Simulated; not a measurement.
# CHAl (triplet): one geometry, many settings at distance Al1–C2 = 6.373 Å, part 2 of 2

Gaussian basis; the settings change from run to run. The steps go on from the part before.

## 7. NEVPT2(6,4)/cc-pVDZ

in.yaml reads:

```yaml
crystal:
  periodic: [false, false, false]
  atoms:
    - {symbol: Al, position_ang: [0.000000, 0.000000, 1.590700]}
    - {symbol: C, position_ang: [0.000000, 0.000000, -4.782300]}
    - {symbol: H, position_ang: [0.000000, 0.000000, 3.191600]}
basis:
  gaussian: {orbitals: cc-pVDZ, fitting: {mean_field: def2-universal-jkfit}}
magnetization: {spin_polarized: false, initial_magnetization: 2}
correlation: {method: sc_nevpt2, electrons: all, active_space: {window: {electrons: 6, orbitals: 4}}}
```

Command:

```bash
$ dft run in.yaml --threads 1 --pin off --events-out ev --progress --plain --max-ram 2393MiB
```

The log of the run:

```text
Functional definition: HF
  name "HF"
  cite "Fock, Z. Phys. 61, 126 (1930) doi:10.1007/BF01340294"
  parent pbe
  exchange = exact_x
  correlation = 0
221 factors; integrals over basis functions are off by at most 4.2e-1 eV
mean field evaluation 1: about -7622.1022 eV, gradient 9.0e0 eV
mean field evaluation 2: about -7622.8274 eV, gradient 3.0e0 eV
mean field evaluation 4: about -7622.8655 eV, gradient 8.4e-1 eV
mean field evaluation 8: about -7622.8785 eV, gradient 1.2e-1 eV
mean field evaluation 16: about -7622.8858 eV, gradient 6.0e-6 eV
mean field evaluation 32: about -7622.8778 eV, gradient 8.7e-4 eV
mean field -7622.88577334 eV, -280.1358851927 hartree, gradient 5.6e-6 eV, S^2 2.000000; 7 other end points of the search recorded, 0 dependent functions left out
reference -7622.88577334 eV, -280.1358851927 hartree; 11, 9 occupied and 26, 28 virtual orbitals, 221 factors
state -7622.88577334 eV, -280.1358851927 hartree
state -7622.88577334 eV, -280.1358851927 hartree; corrected -7625.68689959 eV, -280.2388246836 hartree
WARN: 2 active orbitals are nearly empty or full. The corrections depend on them more than the energy does, and are more stable in an active space without them
Total energy: -7625.68689959 eV, -280.2388246836 hartree
```

It took 0.6 s on 1 thread of Arm Neoverse V2, shared host.

From the report: 2 determinants; active occupations 2.00, 2.00, 1.00, 1.00. The report marks this result as in doubt.

## 8. MP2 on UHF/6-31G

in.yaml reads:

```yaml
crystal:
  periodic: [false, false, false]
  atoms:
    - {symbol: Al, position_ang: [0.000000, 0.000000, 1.590700]}
    - {symbol: C, position_ang: [0.000000, 0.000000, -4.782300]}
    - {symbol: H, position_ang: [0.000000, 0.000000, 3.191600]}
basis:
  gaussian: {orbitals: 6-31G}
magnetization: {spin_polarized: true, initial_magnetization: 2}
correlation: {method: mp2, electrons: valence}
```

Launched as before.

The log of the run:

```text
Functional definition: HF
  name "HF"
  cite "Fock, Z. Phys. 61, 126 (1930) doi:10.1007/BF01340294"
  parent pbe
  exchange = exact_x
  correlation = 0
297 factors; integrals over basis functions are off by at most 1.5e-4 eV
mean field evaluation 1: about -7621.4748 eV, gradient 6.3e0 eV
mean field evaluation 2: about -7621.4807 eV, gradient 6.4e0 eV
mean field evaluation 4: about -7621.9737 eV, gradient 5.3e-1 eV
mean field evaluation 8: about -7621.9875 eV, gradient 6.3e-3 eV
mean field evaluation 16: about -7621.9809 eV, gradient 2.0e-1 eV
mean field evaluation 32: about -7621.9973 eV, gradient 3.7e-2 eV
mean field evaluation 64: about -7621.9955 eV, gradient 8.7e-3 eV
mean field evaluation 96: about -7621.3570 eV, gradient 7.4e0 eV
mean field evaluation 128: about -7621.9967 eV, gradient 3.0e-2 eV
mean field evaluation 160: about -7621.9898 eV, gradient 1.9e-1 eV
mean field evaluation 192: about -7621.9890 eV, gradient 1.2e-2 eV
mean field evaluation 224: about -7621.9593 eV, gradient 4.4e-1 eV
mean field -7621.99737098 eV, -280.1032370080 hartree, gradient 3.0e-9 eV, S^2 2.043086; 17 other end points of the search recorded, 0 dependent functions left out
6 core orbitals not correlated: weight in the atoms' cores, before any rotation towards them, 1.000 or more for the frozen orbitals, at most 0.000 for the correlated occupied ones
reference -7621.99737098 eV, -280.1032370080 hartree; 5, 3 occupied and 13, 15 virtual orbitals, 297 factors
second order -1.39991268 eV of doubles, -0.00000000 eV of singles
Total energy: -7623.39728365 eV, -280.1546828499 hartree
```

Run time: 0.6 s. Hardware: 1 thread of Arm Neoverse V2, shared host.

From the report: ⟨S²⟩ of the determinant 2.043 (pure triplet: 2.00).

## 9. CCSD(T) on ROHF/def2-SVPD

in.yaml reads:

```yaml
crystal:
  periodic: [false, false, false]
  atoms:
    - {symbol: Al, position_ang: [0.000000, 0.000000, 1.590700]}
    - {symbol: C, position_ang: [0.000000, 0.000000, -4.782300]}
    - {symbol: H, position_ang: [0.000000, 0.000000, 3.191600]}
basis:
  gaussian: {orbitals: def2-SVPD}
magnetization: {spin_polarized: false, initial_magnetization: 2}
correlation: {method: ccsd_t, electrons: outside_noble_gas}
```

Same command.

The log of the run:

```text
Functional definition: HF
  name "HF"
  cite "Fock, Z. Phys. 61, 126 (1930) doi:10.1007/BF01340294"
  parent pbe
  exchange = exact_x
  correlation = 0
493 factors; integrals over basis functions are off by at most 1.1e-3 eV
mean field evaluation 1: about -7618.7904 eV, gradient 9.2e0 eV
mean field evaluation 2: about -7618.7914 eV, gradient 9.2e0 eV
mean field evaluation 4: about -7619.5735 eV, gradient 1.0e0 eV
mean field evaluation 8: about -7619.5989 eV, gradient 1.5e-1 eV
mean field evaluation 16: about -7619.5998 eV, gradient 1.3e-1 eV
mean field evaluation 32: about -7619.6055 eV, gradient 6.6e-5 eV
mean field evaluation 64: about -7614.9971 eV, gradient 1.4e1 eV
mean field evaluation 96: about -7619.1294 eV, gradient 4.9e0 eV
mean field evaluation 128: about -7619.5993 eV, gradient 1.5e-2 eV
mean field evaluation 160: about -7613.0886 eV, gradient 2.2e0 eV
mean field evaluation 192: about -7619.6055 eV, gradient 1.9e-3 eV
mean field evaluation 224: about -7619.6055 eV, gradient 3.6e-2 eV
mean field evaluation 256: about -7616.0316 eV, gradient 1.3e0 eV
mean field -7619.60554310 eV, -280.0153389547 hartree, gradient 9.4e-11 eV, S^2 2.000000; 8 other end points of the search recorded, 0 dependent functions left out
mean field evaluation 288: about -7619.7444 eV, gradient 3.0e-1 eV
mean field evaluation 320: about -7619.7511 eV, gradient 2.1e-3 eV
mean field evaluation 352: about -7619.6622 eV, gradient 4.1e0 eV
mean field evaluation 384: about -7619.7499 eV, gradient 5.3e-2 eV
mean field evaluation 416: about -7619.7456 eV, gradient 1.4e-1 eV
mean field evaluation 448: about -7619.7303 eV, gradient 6.8e-4 eV
determinant -7619.60554310 eV, -280.0153389547 hartree, with singles and doubles -7623.81991749 eV, -280.1702143572 hartree
determinant -7619.59931977 eV, -280.0151102516 hartree, with singles and doubles -7623.81683872 eV, -280.1701012143 hartree
determinant -7619.60554310 eV, -280.0153389547 hartree, with singles and doubles -7623.80594838 eV, -280.1697010018 hartree
determinant -7619.59931977 eV, -280.0151102516 hartree, with singles and doubles -7623.80288736 eV, -280.1695885111 hartree
6 core orbitals not correlated: weight in the atoms' cores, before any rotation towards them, 1.000 or more for the frozen orbitals, at most 0.000 for the correlated occupied ones
reference -7619.60554310 eV, -280.0153389547 hartree; 5, 3 occupied and 41, 43 virtual orbitals, 493 factors
second order -2.95066917 eV of doubles, -0.08629072 eV of singles
cycle   1  -4.20040237 eV  change    2.9e-6 eV  update   2.7e-6
perturbative correction -0.06844253 eV, -0.0025152165 hartree
Total energy: -7623.87438800 eV, -280.1722161114 hartree
```

Wall time 4.2 s (1 thread of Arm Neoverse V2, shared host).

From the report: correlation -4.2688 eV; T1 0.018; largest double amplitude 0.11.

## 10. NEVPT2(4,4)/def2-SVP

in.yaml, as its differences from that of step 9:

```diff
@@ -7,4 +7,5 @@
 basis:
-  gaussian: {orbitals: def2-SVPD}
+  gaussian: {orbitals: def2-SVP}
 magnetization: {spin_polarized: false, initial_magnetization: 2}
-correlation: {method: ccsd_t, electrons: outside_noble_gas}
+correlation: {method: sc_nevpt2, electrons: outside_noble_gas, active_space: {window: {electrons: 4, orbitals: 4}, states: [{multiplicity: 3, weights: [0.5, 1]}], root: 0}}
+output: {forces: true}
```

Same command.

The log of the run:

```text
Functional definition: HF
  name "HF"
  cite "Fock, Z. Phys. 61, 126 (1930) doi:10.1007/BF01340294"
  parent pbe
  exchange = exact_x
  correlation = 0
554 factors; integrals over basis functions are off by at most 1.8e-7 eV
mean field evaluation 1: about -7618.7858 eV, gradient 9.1e0 eV
mean field evaluation 2: about -7618.7897 eV, gradient 9.1e0 eV
mean field evaluation 4: about -7619.5325 eV, gradient 8.9e-1 eV
mean field evaluation 8: about -7619.5569 eV, gradient 9.8e-2 eV
mean field evaluation 16: about -7619.5577 eV, gradient 1.2e-1 eV
mean field evaluation 32: about -7619.5655 eV, gradient 4.7e-4 eV
mean field evaluation 64: about -7619.5584 eV, gradient 7.6e-1 eV
mean field evaluation 96: about -7618.7958 eV, gradient 9.1e0 eV
mean field -7619.56552583 eV, -280.0138683471 hartree, gradient 1.8e-11 eV, S^2 2.000000; 7 other end points of the search recorded, 0 dependent functions left out
reference -7619.56552583 eV, -280.0138683471 hartree; 11, 9 occupied and 26, 28 virtual orbitals, 554 factors
state -7620.04896064 eV, -280.0316342488 hartree
state -7620.04087601 eV, -280.0313371442 hartree
state -7620.04896064 eV, -280.0316342488 hartree; corrected -7622.60162424 eV, -280.1254429060 hartree
state -7620.04087601 eV, -280.0313371442 hartree; corrected -7622.59385860 eV, -280.1251575237 hartree
state -7619.79692825 eV, -280.0223722293 hartree
state -7618.32986811 eV, -279.9684587635 hartree
state -7619.79692825 eV, -280.0223722293 hartree; corrected -7622.45486791 eV, -280.1200497101 hartree
state -7618.32986811 eV, -279.9684587635 hartree; corrected -7620.74891542 eV, -280.0573571124 hartree
state -7620.04896064 eV, -280.0316342488 hartree; corrected -7622.60162424 eV, -280.1254429060 hartree
state -7620.04087601 eV, -280.0313371442 hartree; corrected -7622.59385860 eV, -280.1251575237 hartree
2 active orbitals were swapped for others, from the solution at -7618.81888633 eV, -279.9864298517 hartree to that at -7620.04467914 eV, -280.0314769068 hartree; typed "places" are swapped only where nearly empty or full, and so, without "given_window_search", are "orbital_numbers", "shells" and a window whose orbitals a file names under [Active]
an earlier search ended where averaged states of different weights were degenerate, so these states were given the mean of their weights and the orbitals were optimised with it; in the result, neighbours among these states lie up to 8.1e-3 eV apart
the calculation of the forces begins
Total energy: -7622.60162424 eV, -280.1254429060 hartree
Atom 0 at     0.000000     0.000000     1.590700 Å, force     0.000000    -0.000000    -0.497200 eV/Å
Atom 1 at     0.000000     0.000000    -4.782300 Å, force    -0.000000     0.000000     0.004943 eV/Å
Atom 2 at     0.000000     0.000000     3.191600 Å, force    -0.000000     0.000000     0.492257 eV/Å
Dipole moment:    -0.000000     0.000000     0.067123 e Å
```

Run time: 2.1 s. Hardware: 1 thread of Arm Neoverse V2, shared host.

From the report: 10 determinants; active occupations (of the averaged states) 1.95, 1.00, 0.52, 0.52.

## 11. The runs in one table

Where basis and cores are those of an earlier FCI/6-31G run (-7624.2638 eV), and the state is the same kind, the miss against it is given. † marks a result that the program doubts.

| level | correlated | functions | energy (eV) | from FCI (meV) | time |
| --- | --- | --- | --- | --- | --- |
| CCSDT(Q)/B on UHF/STO-3G | all | 15 | -7531.1953 |  | 6 s |
| NEVPT4(SD)(2,7)/6-31G (mean of several states) † | outside noble gas | 24 | -7624.0287 |  | 1.5 s |
| CISD/6-31G (beside a point charge) | all | 24 | -7624.3393 |  | 3.1 s |
| CCSD(T)/STO-3G (on PBE orbitals) | valence | 15 | -7530.9053 |  | 5.5 s |
| NEVPT4(SD)(6,8)/STO-3G | outside noble gas | 15 | -7530.8608 |  | 1.6 s |
| NEVPT2(6,4)/cc-pVDZ † | all | 37 | -7625.6869 |  | 0.6 s |
| MP2 on UHF/6-31G | valence | 24 | -7623.3973 | 866.5 | 0.6 s |
| CCSD(T) on ROHF/def2-SVPD | outside noble gas | 52 | -7623.8744 |  | 4.2 s |
| NEVPT2(4,4)/def2-SVP (lowest root of an average) | outside noble gas | 37 | -7622.6016 |  | 2.1 s |

## 12. What came out

What follows sums up all 2 parts.

```
quantity                          value
    runs                              9
quickest   NEVPT2(6,4)/cc-pVDZ †, 0.6 s
 slowest  CCSDT(Q)/B on UHF/STO-3G, 6 s
```

Total energies in different bases, with other cores or another treatment of relativity can't be set against each other. CCSDT(Q)/B on UHF/STO-3G took 10 times as long as NEVPT2(6,4)/cc-pVDZ †; the jobs differ in more than the method.
